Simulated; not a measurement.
Chalcopyrite CdSnP₂: properties by level of theory

Reference values: band gap 1.17 eV (measured, temperature not stated, no zero-point or thermal correction, direct or pseudo-direct at Γ; as tabulated in Ghosh et al. (2024), arXiv:2401.16805).

```json
[
 {"level (code)": "LDA", "equilibrium lattice constant a (Å)": "5.828", "lattice parameter c (Å)": "11.479", "band gap (eV)": "0.35"},
 {"level (code)": "PBEsol+SOC", "equilibrium lattice constant a (Å)": "5.884", "lattice parameter c (Å)": "11.562", "band gap (eV)": "0.35"},
 {"level (code)": "PBE-D3(BJ)", "equilibrium lattice constant a (Å)": "5.905", "lattice parameter c (Å)": "11.570", "band gap (eV)": "0.42"},
 {"level (code)": "rVV10", "equilibrium lattice constant a (Å)": "6.000", "lattice parameter c (Å)": "11.768", "band gap (eV)": "0.05"},
 {"level (code)": "r²SCAN+rVV10", "equilibrium lattice constant a (Å)": "5.910", "lattice parameter c (Å)": "11.554", "band gap (eV)": "0.81"},
 {"level (code)": "HSE06", "equilibrium lattice constant a (Å)": "5.934", "lattice parameter c (Å)": "11.587", "band gap (eV)": "1.16"}
]
```

Computed values are for a static lattice. Levels without +SOC have no spin–orbit coupling; where heavier elements are present it shifts gaps, mostly down, and can invert bands.  LDA, PBEsol+SOC, PBE-D3(BJ), rVV10, r²SCAN+rVV10, HSE06: the relaxation could not lower the start's symmetry, so the cell can be a saddle point above a distorted one. Each level is taken at its own relaxed cell. Cutoffs and k meshes differ between the levels. The program's density-functional and Hartree–Fock values are scalar-relativistic unless marked +SOC, with PAW data made under PBE.

Caveats: the relaxation could not lower the start's symmetry, so the cell can be a saddle point above a distorted one (LDA, PBEsol+SOC, PBE-D3(BJ), rVV10, r²SCAN+rVV10, HSE06). The program's density-functional and Hartree–Fock values are scalar-relativistic unless marked +SOC, with PAW data made under PBE.

Computed values are for the static lattice.

The program is an electronic-structure code.
